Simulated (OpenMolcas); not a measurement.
**r2SCAN0/pcseg-1 run of C2H5Cl (chloroethane)**

Wanted: a single-point energy of C2H5Cl (chloroethane). 

Program for the calculation: OpenMolcas 26.06.

3 further runs of the same task are left out: 3 set aside as unsound or not needed.

**Measured values to compare with.**

NIST CCCBDB quotes, for the gas: dipole moment 2.05 D.

The runs below are set against these values where they give the same quantity.

### Step 1. The system as given

The species is C2H5Cl (8 atoms), meant as a singlet with charge 0. SMILES: `CCCl`. The coordinates come from a PBE0-D4/def2-TZVP relaxation.

Bond lengths: C1–C2 1.507 Å, C2–Cl3 1.788 Å, C1–H4 1.094 Å, C1–H5 1.091 Å, C1–H6 1.091 Å, C2–H7 1.089 Å, C2–H8 1.089 Å. Some angles: C1–C2–Cl3 111.4°, C1–C2–H7 111.9°, C1–C2–H8 111.9°, Cl3–C2–H7 106.3°, Cl3–C2–H8 106.3°, C2–C1–H4 109.6°, C2–C1–H5 111.0°, C2–C1–H6 111.0°, H7–C2–H8 108.7°, H4–C1–H5 108.4°.

### Step 2. The energy at r2SCAN0/pcseg-1

job.inp

```
* C2H5Cl Kohn-Sham DFT
&GATEWAY
BASLIB=$CurrDir
COORD
8
bohr
C     -0.83716757     1.10700156    -0.58766703
C      0.52354862    -1.17002393     0.44811076
Cl     3.52775963    -0.32968162     1.74512428
H     -2.66320992     0.52832963    -1.36470352
H      0.25520751     2.00112548    -2.09026386
H     -1.17274514     2.50394381     0.89098697
H      0.89765770    -2.57195505    -1.01240187
H     -0.53105084    -2.06872098     1.97083317
BASIS=pcseg-1
GROUP=NoSym
&SEWARD
&SCF
KSDFT=HYB_MGGA_XC_R2SCAN0
THRESHOLDS=1e-09 1e-06 1e-06 1e-05
PRORBITALS=0
```

The basis set pcseg-1 is read from a file made from the Basis Set Exchange's data (not shown).

Launch:

```
export MOLCAS_MEM=1860
pymolcas job.inp > job.log
```

The log of the run:

```text
--- Start Module: gateway ---
[...]
--- Stop Module: gateway /rc=_RC_ALL_IS_WELL_ ---
--- Start Module: seward ---
[...]
      Basis functions           71
--- Stop Module: seward /rc=_RC_ALL_IS_WELL_ ---
[...]
--- Start Module: scf ---
[...]
       Convergence after  11 Iterations
[...]
::    Total KS-DFT energy                            -539.2911011933
[...]
      Total spin, S                                     0.0000000000
[...]
      Total electronic charge=   34.000000
      Total            charge=   -0.000000
[...]
      Dipole Moment (debye):
      Origin of the operator (angstrom)=    0.9620   -0.0983    0.4773
                   X= -2.0858E+00               Y= -3.6213E-01               Z= -9.3786E-01           Total=  2.3155E+00
      Quadrupole Moment (debye*angstrom):
[...]
--- Stop Module: scf /rc=_RC_ALL_IS_WELL_ ---
[...]
```

Wall time 7.5 s (1 thread of Arm Neoverse V2, shared host); peak memory 0.42 GiB.

### Step 3. What came out

Level: r2SCAN0/pcseg-1.

| quantity | value |
| --- | --- |
| total energy | -539.29110 Eh |
| dipole moment | 2.32 D |
| HOMO energy | -8.63 eV |
| LUMO energy | 1.11 eV |
| HOMO–LUMO gap | 9.73 eV |

Experiment gives 2.05 D for the dipole moment (NIST CCCBDB), so the computed value is 0.27 D (13 %) too high.
